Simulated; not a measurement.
**The lithium atom (doublet): density functionals in cc-pVDZ**

Aim: run the lithium atom (doublet) with a set of functionals in one basis and compare levels, spin and time.

Program: an electronic-structure code, Gaussian basis. Level of theory: cc-pVDZ, all electrons in the functionals, frozen cores in the correlation of double hybrids and RPA. These are calculated values, not measurements.

Plan: SPW92, PBE, BLYP, revPBE, r2SCAN, B97M-V, PBE0, B3LYP, r2SCANh, r2SCAN0, BHLYP, CAM-B3LYP, wB97X-V, wB97M-V, HSE06, B2PLYP, PBE-QIDH, RPA-PBE.

4 further runs of the same task are left out: 4 set aside as unsound or not needed.

## 1. The atom

A free atom, in its lowest state of this spin that the program finds.

1 atom, charge 0, spin multiplicity 2.

No dispersion term is added; B97M-V, wB97X-V, wB97M-V hold VV10 nonlocal correlation. B3LYP takes the VWN-RPA correlation. HSE06 is the plane-wave form.

## 2. SPW92 (unrestricted)

in.yaml reads:

```yaml
crystal:
  periodic: [false, false, false]
  atoms:
    - {symbol: Li, position_ang: [0.000000, 0.000000, 0.000000]}
basis:
  gaussian: {orbitals: cc-pVDZ}
magnetization: {spin_polarized: true, initial_magnetization: 1}
hamiltonian: {xc: {name: SPW92}}
```

On the command line:

```bash
$ dft run in.yaml --threads 1 --pin off --events-out ev --progress --plain --max-ram 2393MiB
```

Output:

```text
Functional definition: SPW92
  name "SPW92"
  cite "Dirac, Proc. Camb. Phil. Soc. 26, 376 (1930) doi:10.1017/S0305004100016108"
  cite "Slater, Phys. Rev. 81, 385 (1951) doi:10.1103/PhysRev.81.385"
  cite "Perdew & Wang, Phys. Rev. B 45, 13244 (1992) doi:10.1103/PhysRevB.45.13244"
  exchange = slater_x
  correlation = pw_c
125 factors; their error is unknown
mean field evaluation 1: about -199.7565 eV, gradient 6.6e-2 eV
mean field evaluation 2: about -199.7493 eV, gradient 7.1e-2 eV
mean field evaluation 4: about -199.7494 eV, gradient 2.0e-3 eV
mean field evaluation 8: about -198.1453 eV, gradient 3.9e-1 eV
mean field -199.74939359 eV, -7.3406548193 hartree, gradient 4.1e-5 eV, S^2 0.750002; 0 other end points of the search recorded, 0 dependent functions left out
reference -199.74941942 eV, -7.3406557688 hartree; 2, 1 occupied and 12, 13 virtual orbitals, 125 factors
Total energy: -199.74941942 eV, -7.3406557688 hartree
```

Run time: 0.09 s. Hardware: 1 thread of AMD EPYC 9R45, shared host.

From the report: ⟨S²⟩ of the determinant 0.750 (pure doublet: 0.75).

## 3. PBE (unrestricted)

Changes to in.yaml since step 2:

```diff
@@ -7,2 +7,3 @@
 magnetization: {spin_polarized: true, initial_magnetization: 1}
-hamiltonian: {xc: {name: SPW92}}
+hamiltonian: {xc: {name: PBE}}
+output: {orbitals: {seedname: orbitals}}
```

Launched as before.

Output:

```text
Functional definition: PBE
  name "PBE"
  cite "Perdew, Burke & Ernzerhof, Phys. Rev. Lett. 77, 3865 (1996) doi:10.1103/PhysRevLett.77.3865"
  parent pbe
  parameter kappa = 0.804
  parameter beta = 0.06672455060314922
  exchange = pbe_x(kappa = kappa, mu = beta*pi^2/3)
  correlation = pbe_c(beta = beta)
125 factors; their error is unknown
mean field evaluation 1: about -203.0150 eV, gradient 1.2e-1 eV
mean field evaluation 2: about -203.0155 eV, gradient 6.3e-3 eV
mean field evaluation 4: about -203.0081 eV, gradient 7.2e-4 eV
mean field evaluation 8: about -201.4375 eV, gradient 3.8e-1 eV
mean field -203.00810801 eV, -7.4604103657 hartree, gradient 9.3e-7 eV, S^2 0.750000; 0 other end points of the search recorded, 0 dependent functions left out
reference -203.00814209 eV, -7.4604116179 hartree; 2, 1 occupied and 12, 13 virtual orbitals, 125 factors
Total energy: -203.00814209 eV, -7.4604116179 hartree
```

Run time: 0.12 s. Hardware: 1 thread of AMD EPYC 9R45, shared host.

From the report: ⟨S²⟩ of the determinant 0.750 (pure doublet: 0.75).

## 4. BLYP (unrestricted)

Changes to in.yaml since step 3:

```diff
@@ -7,3 +7,2 @@
 magnetization: {spin_polarized: true, initial_magnetization: 1}
-hamiltonian: {xc: {name: PBE}}
-output: {orbitals: {seedname: orbitals}}
+hamiltonian: {xc: {name: BLYP}}
```

Launched as before.

Output:

```text
Functional definition: BLYP
  name "BLYP"
  cite "Becke, Phys. Rev. A 38, 3098 (1988) doi:10.1103/PhysRevA.38.3098"
  cite "Lee, Yang & Parr, Phys. Rev. B 37, 785 (1988) doi:10.1103/PhysRevB.37.785"
  parameter beta = 0.0042
  parameter a = 0.04918
  parameter b = 0.132
  parameter c = 0.2533
  parameter d = 0.349
  exchange = b88_x(beta = beta)
  correlation = lyp_c(a = a, b = b, c = c, d = d)
125 factors; their error is unknown
mean field evaluation 1: about -203.5595 eV, gradient 4.6e-2 eV
mean field evaluation 2: about -203.5521 eV, gradient 5.3e-2 eV
mean field evaluation 4: about -203.5522 eV, gradient 4.9e-4 eV
mean field evaluation 8: about -202.0190 eV, gradient 4.4e-1 eV
mean field -203.55217178 eV, -7.4804043402 hartree, gradient 2.4e-5 eV, S^2 0.750000; 0 other end points of the search recorded, 0 dependent functions left out
reference -203.55239793 eV, -7.4804126511 hartree; 2, 1 occupied and 12, 13 virtual orbitals, 125 factors
Total energy: -203.55239793 eV, -7.4804126511 hartree
```

Wall time 0.12 s (1 thread of AMD EPYC 9R45, shared host).

From the report: ⟨S²⟩ of the determinant 0.750 (pure doublet: 0.75).

## 5. revPBE (unrestricted)

Changes to in.yaml since step 4:

```diff
@@ -7,2 +7,2 @@
 magnetization: {spin_polarized: true, initial_magnetization: 1}
-hamiltonian: {xc: {name: BLYP}}
+hamiltonian: {xc: {name: revPBE}}
```

The command is unchanged.

Output:

```text
Functional definition: revPBE
  name "revPBE"
  cite "Zhang & Yang, Phys. Rev. Lett. 80, 890 (1998) doi:10.1103/PhysRevLett.80.890"
  cite "Perdew, Burke & Ernzerhof, Phys. Rev. Lett. 77, 3865 (1996) doi:10.1103/PhysRevLett.77.3865"
  parameter kappa = 1.245
  parameter beta = 0.06672455060314922
  exchange = pbe_x(kappa = kappa, mu = beta*pi^2/3)
  correlation = pbe_c(beta = beta)
125 factors; their error is unknown
mean field evaluation 1: about -203.6921 eV, gradient 1.5e-1 eV
mean field evaluation 2: about -203.6931 eV, gradient 9.8e-3 eV
mean field evaluation 4: about -203.6857 eV, gradient 6.8e-4 eV
mean field evaluation 8: about -202.1361 eV, gradient 3.8e-1 eV
mean field -203.68570594 eV, -7.4853116302 hartree, gradient 9.1e-7 eV, S^2 0.750000; 0 other end points of the search recorded, 0 dependent functions left out
reference -203.68574837 eV, -7.4853131894 hartree; 2, 1 occupied and 12, 13 virtual orbitals, 125 factors
Total energy: -203.68574837 eV, -7.4853131894 hartree
```

It took 0.12 s on 1 thread of AMD EPYC 9R45, shared host.

From the report: ⟨S²⟩ of the determinant 0.750 (pure doublet: 0.75).

## 6. r2SCAN (unrestricted)

Changes to in.yaml since step 5:

```diff
@@ -7,2 +7,2 @@
 magnetization: {spin_polarized: true, initial_magnetization: 1}
-hamiltonian: {xc: {name: revPBE}}
+hamiltonian: {xc: {name: r2SCAN}}
```

Launched as before.

Output:

```text
Functional definition: r2SCAN
  name "r2SCAN"
  cite "Furness, Kaplan, Ning, Perdew & Sun, J. Phys. Chem. Lett. 11, 8208 (2020) doi:10.1021/acs.jpclett.0c02405"
  cite "Furness, Kaplan, Ning, Perdew & Sun, J. Phys. Chem. Lett. 11, 9248 (2020) doi:10.1021/acs.jpclett.0c03077"
  parent r2scan
  parameter k0 = 0.174
  parameter k1 = 0.065
  parameter a1 = 4.9479
  exchange = r2scan_x(k0 = k0, k1 = k1, a1 = a1)
  correlation = r2scan_c
125 factors; their error is unknown
mean field evaluation 1: about -203.5151 eV, gradient 2.3e-1 eV
mean field evaluation 2: about -203.5166 eV, gradient 2.9e-2 eV
mean field evaluation 4: about -203.5085 eV, gradient 1.1e-3 eV
mean field evaluation 8: about -203.5085 eV, gradient 2.4e-5 eV
mean field -203.50854985 eV, -7.4788012639 hartree, gradient 2.4e-5 eV, S^2 0.750000; 0 other end points of the search recorded, 0 dependent functions left out
reference -203.50857459 eV, -7.4788021733 hartree; 2, 1 occupied and 12, 13 virtual orbitals, 125 factors
Total energy: -203.50857459 eV, -7.4788021733 hartree
```

Run time: 0.27 s. Hardware: 1 thread of AMD EPYC 9R45, shared host.

From the report: ⟨S²⟩ of the determinant 0.750 (pure doublet: 0.75).

## 7. B97M-V (unrestricted)

Changes to in.yaml since step 6:

```diff
@@ -7,2 +7,2 @@
 magnetization: {spin_polarized: true, initial_magnetization: 1}
-hamiltonian: {xc: {name: r2SCAN}}
+hamiltonian: {xc: {name: B97M-V}}
```

Same command.

Output:

```text
Functional definition: B97M-V
  name "B97M-V"
  cite "Mardirossian & Head-Gordon, J. Chem. Phys. 142, 074111 (2015) doi:10.1063/1.4907719"
  cite "Becke, J. Chem. Phys. 107, 8554 (1997) doi:10.1063/1.475007"
  cite "Vydrov & Van Voorhis, J. Chem. Phys. 133, 244103 (2010) doi:10.1063/1.3521275"
  # Of w^i u^j: cxij and so on, Table III.
  parameter cx00 = 1.000
  parameter cx01 = 1.308
  parameter cx02 = 1.901
  parameter cx10 = 0.416
  parameter cx11 = 3.070
  parameter css00 = 1.000
  parameter css02 = -1.855
  parameter css10 = -5.668
  parameter css32 = -20.497
  parameter css42 = -20.364
  parameter cos00 = 1.000
  parameter cos01 = 1.573
  parameter cos03 = -6.298
  parameter cos10 = 2.535
  parameter cos32 = -6.427
  parameter b = 6.0
  parameter c = 0.01
  gx(w, u) = cx00 + cx01*u + cx02*u^2 + (cx10 + cx11*u)*w
  gss(w, u) = css00 + css02*u^2 + css10*w + (css32*w^3 + css42*w^4)*u^2
  gos(w, u) = cos00 + cos01*u + cos03*u^3 + cos10*w + cos32*w^3*u^2
  exchange = spin_sum(e_x_unif_s*gx(b97_w, b97_u_x))
  correlation = spin_sum(e_c_pw_mod_same_spin*gss(b97_w, b97_u_same))
      + integral(e_c_pw_mod_opposite_spin*gos(b97_w_opposite, b97_u_opposite)) + vv10(b, c)
125 factors; their error is unknown
mean field evaluation 1: about -204.1135 eV, gradient 1.8e0 eV
mean field evaluation 2: about -204.2626 eV, gradient 6.3e-1 eV
mean field evaluation 4: about -204.2772 eV, gradient 7.8e-2 eV
mean field evaluation 8: about -204.2700 eV, gradient 3.2e-3 eV
mean field -204.27002689 eV, -7.5067850290 hartree, gradient 6.1e-5 eV, S^2 0.750050; 0 other end points of the search recorded, 0 dependent functions left out
reference -204.27007513 eV, -7.5067868019 hartree; 2, 1 occupied and 12, 13 virtual orbitals, 125 factors
Total energy: -204.27007513 eV, -7.5067868019 hartree
```

Wall time 0.36 s (1 thread of AMD EPYC 9R45, shared host).

From the report: ⟨S²⟩ of the determinant 0.750 (pure doublet: 0.75).

## 8. PBE0 (unrestricted)

Changes to in.yaml since step 7:

```diff
@@ -7,2 +7,3 @@
 magnetization: {spin_polarized: true, initial_magnetization: 1}
-hamiltonian: {xc: {name: B97M-V}}
+hamiltonian: {xc: {name: PBE0}}
+output: {orbitals: {seedname: orbitals}}
```

Launched as before.

Output:

```text
Functional definition: PBE0
  name "PBE0"
  cite "Adamo & Barone, J. Chem. Phys. 110, 6158 (1999) doi:10.1063/1.478522"
  cite "Perdew, Burke & Ernzerhof, Phys. Rev. Lett. 77, 3865 (1996) doi:10.1103/PhysRevLett.77.3865"
  parent pbe
  parameter a = 0.25
  parameter kappa = 0.804
  parameter beta = 0.06672455060314922
  exchange = (1 - a)*pbe_x(kappa = kappa, mu = beta*pi^2/3) + a*exact_x
  correlation = pbe_c(beta = beta)
125 factors; their error is unknown
mean field evaluation 1: about -203.1664 eV, gradient 3.3e-1 eV
mean field evaluation 2: about -203.1712 eV, gradient 6.8e-2 eV
mean field evaluation 4: about -203.1649 eV, gradient 7.2e-4 eV
mean field evaluation 8: about -203.1649 eV, gradient 1.6e-5 eV
mean field -203.16492644 eV, -7.4661733367 hartree, gradient 1.6e-5 eV, S^2 0.750000; 0 other end points of the search recorded, 0 dependent functions left out
reference -203.16495202 eV, -7.4661742767 hartree; 2, 1 occupied and 12, 13 virtual orbitals, 125 factors
Total energy: -203.16495202 eV, -7.4661742767 hartree
```

Run time: 0.12 s. Hardware: 1 thread of AMD EPYC 9R45, shared host.

From the report: ⟨S²⟩ of the determinant 0.750 (pure doublet: 0.75).

## 9. B3LYP (unrestricted)

Changes to in.yaml since step 8:

```diff
@@ -7,3 +7,2 @@
 magnetization: {spin_polarized: true, initial_magnetization: 1}
-hamiltonian: {xc: {name: PBE0}}
-output: {orbitals: {seedname: orbitals}}
+hamiltonian: {xc: {name: B3LYP}}
```

Launched as before.

Output:

```text
Functional definition: B3LYP
  name "B3LYP"
  cite "Stephens, Devlin, Chabalowski & Frisch, J. Phys. Chem. 98, 11623 (1994) doi:10.1021/j100096a001"
  cite "Becke, Phys. Rev. A 38, 3098 (1988) doi:10.1103/PhysRevA.38.3098"
  cite "Lee, Yang & Parr, Phys. Rev. B 37, 785 (1988) doi:10.1103/PhysRevB.37.785"
  cite "Vosko, Wilk & Nusair, Can. J. Phys. 58, 1200 (1980) doi:10.1139/p80-159"
  parameter a0 = 0.2
  parameter ax = 0.72
  parameter ac = 0.81
  exchange = (1 - a0 - ax)*slater_x + ax*b88_x + a0*exact_x
  correlation = (1 - ac)*vwn_rpa_c + ac*lyp_c
125 factors; their error is unknown
mean field evaluation 1: about -203.8558 eV, gradient 2.4e-1 eV
mean field evaluation 2: about -203.8582 eV, gradient 3.5e-2 eV
mean field evaluation 4: about -203.8516 eV, gradient 4.3e-4 eV
mean field evaluation 8: about -203.8516 eV, gradient 2.1e-6 eV
mean field -203.85161833 eV, -7.4914087981 hartree, gradient 2.1e-6 eV, S^2 0.750000; 0 other end points of the search recorded, 0 dependent functions left out
reference -203.85178983 eV, -7.4914151005 hartree; 2, 1 occupied and 12, 13 virtual orbitals, 125 factors
Total energy: -203.85178983 eV, -7.4914151005 hartree
```

Run time: 0.15 s. Hardware: 1 thread of AMD EPYC 9R45, shared host.

From the report: ⟨S²⟩ of the determinant 0.750 (pure doublet: 0.75).

## 10. r2SCANh (unrestricted)

Changes to in.yaml since step 9:

```diff
@@ -7,2 +7,2 @@
 magnetization: {spin_polarized: true, initial_magnetization: 1}
-hamiltonian: {xc: {name: B3LYP}}
+hamiltonian: {xc: {name: r2SCANh}}
```

Same command.

Output:

```text
Functional definition: r2SCANh
  name "r2SCANh"
  cite "Bursch, Neugebauer, Ehlert & Grimme, J. Chem. Phys. 156, 134105 (2022) doi:10.1063/5.0086040"
  cite "Furness, Kaplan, Ning, Perdew & Sun, J. Phys. Chem. Lett. 11, 8208 (2020) doi:10.1021/acs.jpclett.0c02405"
  cite "Furness, Kaplan, Ning, Perdew & Sun, J. Phys. Chem. Lett. 11, 9248 (2020) doi:10.1021/acs.jpclett.0c03077"
  parent r2scan
  parameter a = 0.1
  parameter k0 = 0.174
  parameter k1 = 0.065
  parameter a1 = 4.9479
  exchange = (1 - a)*r2scan_x(k0 = k0, k1 = k1, a1 = a1) + a*exact_x
  correlation = r2scan_c
125 factors; their error is unknown
mean field evaluation 1: about -203.5110 eV, gradient 2.8e-1 eV
mean field evaluation 2: about -203.5137 eV, gradient 4.2e-2 eV
mean field evaluation 4: about -203.5061 eV, gradient 1.1e-3 eV
mean field evaluation 8: about -203.5061 eV, gradient 1.8e-5 eV
mean field -203.50607863 eV, -7.4787104484 hartree, gradient 1.8e-5 eV, S^2 0.750000; 0 other end points of the search recorded, 0 dependent functions left out
reference -203.50610088 eV, -7.4787112659 hartree; 2, 1 occupied and 12, 13 virtual orbitals, 125 factors
Total energy: -203.50610088 eV, -7.4787112659 hartree
```

Run time: 0.27 s. Hardware: 1 thread of AMD EPYC 9R45, shared host.

From the report: ⟨S²⟩ of the determinant 0.750 (pure doublet: 0.75).

## 11. r2SCAN0 (unrestricted)

Changes to in.yaml since step 10:

```diff
@@ -7,2 +7,2 @@
 magnetization: {spin_polarized: true, initial_magnetization: 1}
-hamiltonian: {xc: {name: r2SCANh}}
+hamiltonian: {xc: {name: r2SCAN0}}
```

Launched as before.

Output:

```text
Functional definition: r2SCAN0
  name "r2SCAN0"
  cite "Bursch, Neugebauer, Ehlert & Grimme, J. Chem. Phys. 156, 134105 (2022) doi:10.1063/5.0086040"
  cite "Furness, Kaplan, Ning, Perdew & Sun, J. Phys. Chem. Lett. 11, 8208 (2020) doi:10.1021/acs.jpclett.0c02405"
  cite "Furness, Kaplan, Ning, Perdew & Sun, J. Phys. Chem. Lett. 11, 9248 (2020) doi:10.1021/acs.jpclett.0c03077"
  parent r2scan
  parameter a = 0.25
  parameter k0 = 0.174
  parameter k1 = 0.065
  parameter a1 = 4.9479
  exchange = (1 - a)*r2scan_x(k0 = k0, k1 = k1, a1 = a1) + a*exact_x
  correlation = r2scan_c
125 factors; their error is unknown
mean field evaluation 1: about -203.5049 eV, gradient 3.4e-1 eV
mean field evaluation 2: about -203.5096 eV, gradient 6.9e-2 eV
mean field evaluation 4: about -203.5026 eV, gradient 7.8e-4 eV
mean field evaluation 8: about -203.5026 eV, gradient 3.3e-5 eV
mean field -203.50261229 eV, -7.4785830627 hartree, gradient 3.3e-5 eV, S^2 0.750000; 0 other end points of the search recorded, 0 dependent functions left out
reference -203.50263080 eV, -7.4785837429 hartree; 2, 1 occupied and 12, 13 virtual orbitals, 125 factors
Total energy: -203.50263080 eV, -7.4785837429 hartree
```

Wall time 0.27 s (1 thread of AMD EPYC 9R45, shared host).

From the report: ⟨S²⟩ of the determinant 0.750 (pure doublet: 0.75).

## 12. BHLYP (unrestricted)

Changes to in.yaml since step 11:

```diff
@@ -7,2 +7,2 @@
 magnetization: {spin_polarized: true, initial_magnetization: 1}
-hamiltonian: {xc: {name: r2SCAN0}}
+hamiltonian: {xc: {name: BHLYP}}
```

Same command.

Output:

```text
Functional definition: BHLYP
  name "BHLYP"
  cite "Becke, J. Chem. Phys. 98, 1372 (1993) doi:10.1063/1.464304"
  cite "Becke, Phys. Rev. A 38, 3098 (1988) doi:10.1103/PhysRevA.38.3098"
  cite "Lee, Yang & Parr, Phys. Rev. B 37, 785 (1988) doi:10.1103/PhysRevB.37.785"
  parameter a = 0.5
  exchange = (1 - a)*b88_x + a*exact_x
  correlation = lyp_c
125 factors; their error is unknown
mean field evaluation 1: about -203.6197 eV, gradient 4.3e-1 eV
mean field evaluation 2: about -203.6276 eV, gradient 1.2e-1 eV
mean field evaluation 4: about -203.6227 eV, gradient 8.0e-3 eV
mean field evaluation 8: about -203.6227 eV, gradient 2.0e-6 eV
mean field -203.62269368 eV, -7.4829959723 hartree, gradient 2.0e-6 eV, S^2 0.750002; 0 other end points of the search recorded, 0 dependent functions left out
reference -203.62280981 eV, -7.4830002402 hartree; 2, 1 occupied and 12, 13 virtual orbitals, 125 factors
Total energy: -203.62280981 eV, -7.4830002402 hartree
```

It took 0.12 s on 1 thread of AMD EPYC 9R45, shared host.

From the report: ⟨S²⟩ of the determinant 0.750 (pure doublet: 0.75).

## 13. CAM-B3LYP (unrestricted)

Changes to in.yaml since step 12:

```diff
@@ -7,2 +7,2 @@
 magnetization: {spin_polarized: true, initial_magnetization: 1}
-hamiltonian: {xc: {name: BHLYP}}
+hamiltonian: {xc: {name: CAM-B3LYP}}
```

The command is unchanged.

Output:

```text
Functional definition: CAM-B3LYP
  name "CAM-B3LYP"
  cite "Yanai, Tew & Handy, Chem. Phys. Lett. 393, 51 (2004) doi:10.1016/j.cplett.2004.06.011"
  cite "Iikura, Tsuneda, Yanai & Hirao, J. Chem. Phys. 115, 3540 (2001) doi:10.1063/1.1383587"
  cite "Becke, Phys. Rev. A 38, 3098 (1988) doi:10.1103/PhysRevA.38.3098"
  cite "Lee, Yang & Parr, Phys. Rev. B 37, 785 (1988) doi:10.1103/PhysRevB.37.785"
  cite "Vosko, Wilk & Nusair, Can. J. Phys. 58, 1200 (1980) doi:10.1139/p80-159"
  parameter alpha = 0.19
  parameter beta = 0.46
  parameter omega = 0.33/bohr
  parameter ac = 0.81
  # Exact exchange under (alpha + beta erf(omega r))/r, Becke's under what is left of 1/r.
  exchange = (1 - alpha - beta)*b88_x + beta*b88_x_sr(omega) + alpha*exact_x + beta*exact_x_lr(omega)
  correlation = (1 - ac)*vwn5_c + ac*lyp_c
125 factors; their error is unknown
55 factors; integrals over basis functions are off by at most 1.1e-4 eV
mean field evaluation 1: about -203.2572 eV, gradient 5.2e-1 eV
mean field evaluation 2: about -203.2678 eV, gradient 1.7e-1 eV
mean field evaluation 4: about -203.2693 eV, gradient 4.6e-3 eV
mean field evaluation 8: about -203.2627 eV, gradient 3.3e-6 eV
mean field -203.26266074 eV, -7.4697650059 hartree, gradient 3.4e-6 eV, S^2 0.750001; 0 other end points of the search recorded, 0 dependent functions left out
reference -203.26274190 eV, -7.4697679884 hartree; 2, 1 occupied and 12, 13 virtual orbitals, 125 factors
Total energy: -203.26274190 eV, -7.4697679884 hartree
```

Run time: 0.15 s. Hardware: 1 thread of AMD EPYC 9R45, shared host.

From the report: ⟨S²⟩ of the determinant 0.750 (pure doublet: 0.75).

## 14. wB97X-V (unrestricted)

Changes to in.yaml since step 13:

```diff
@@ -7,2 +7,2 @@
 magnetization: {spin_polarized: true, initial_magnetization: 1}
-hamiltonian: {xc: {name: CAM-B3LYP}}
+hamiltonian: {xc: {name: wB97X-V}}
```

The command is unchanged.

Output:

```text
Functional definition: wB97X-V
  name "wB97X-V"
  cite "Mardirossian & Head-Gordon, Phys. Chem. Chem. Phys. 16, 9904 (2014) doi:10.1039/C3CP54374A"
  cite "Becke, J. Chem. Phys. 107, 8554 (1997) doi:10.1063/1.475007"
  cite "Vydrov & Van Voorhis, J. Chem. Phys. 133, 244103 (2010) doi:10.1063/1.3521275"
  parameter omega = 0.3/bohr
  parameter cx = 0.167
  parameter cx1 = 0.603
  parameter cx2 = 1.194
  parameter css0 = 0.556
  parameter css1 = -0.257
  parameter cos0 = 1.219
  parameter cos1 = -1.850
  parameter b = 6.0
  parameter c = 0.01
  exchange = spin_sum(e_x_unif_sr(omega)*poly(b97_u_x, 1 - cx, cx1, cx2)) + cx*exact_x_sr(omega) + exact_x_lr(omega)
  correlation = spin_sum(e_c_pw_same_spin*poly(b97_u_same, css0, css1))
      + integral(e_c_pw_opposite_spin*poly(b97_u_opposite, cos0, cos1)) + vv10(b, c)
125 factors; their error is unknown
52 factors; integrals over basis functions are off by at most 1.0e-4 eV
mean field evaluation 1: about -203.4761 eV, gradient 6.2e-1 eV
mean field evaluation 2: about -203.4760 eV, gradient 6.2e-1 eV
mean field evaluation 4: about -203.4945 eV, gradient 1.1e-2 eV
mean field evaluation 8: about -203.4878 eV, gradient 6.2e-6 eV
mean field -203.48778380 eV, -7.4780381258 hartree, gradient 6.2e-6 eV, S^2 0.750000; 0 other end points of the search recorded, 0 dependent functions left out
reference -203.48778648 eV, -7.4780382240 hartree; 2, 1 occupied and 12, 13 virtual orbitals, 125 factors
Total energy: -203.48778648 eV, -7.4780382240 hartree
```

Run time: 0.39 s. Hardware: 1 thread of AMD EPYC 9R45, shared host.

From the report: ⟨S²⟩ of the determinant 0.750 (pure doublet: 0.75).

(Part 1 of 2 ends here.)
